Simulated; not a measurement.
### Question
IrO2 (rutile, P4_2/mnm) is relaxed with PBE in a plane-wave PAW code. What lattice parameters of the conventional cell result?

### Answer
a = 4.528 Å, c = 3.181 Å.

### Question
Give the free coordinates with the occupied sites.

### Answer
In one choice of origin and axes:

```
atom  site  symmetry       x       y       z
----  ----  --------  ------  ------  ------
Ir      2a      m.mm  0.0000  0.0000  0.0000
O       4f      m.2m  0.3086  0.3086  0.0000
```

### Question
Is it a metal or does it have a gap at this level?

### Answer
No gap at this level.

Measured, for comparison: a (Å) 4.505 [room temperature; as given in Zenji Hiroi, Progress in Solid State Chemistry (2015), arXiv:1503.02262] against 4.528; c (Å) 3.159 [room temperature; as given in Zenji Hiroi, Progress in Solid State Chemistry (2015), arXiv:1503.02262] against 3.181. The calculation is for a static lattice.

The cell was relaxed with PBE under the symmetry of its start. The run is not spin-polarised. Scalar-relativistic: spin–orbit coupling is off unless named, which matters more the heavier the elements.

Potentials: the later of the program's two PAW sets.
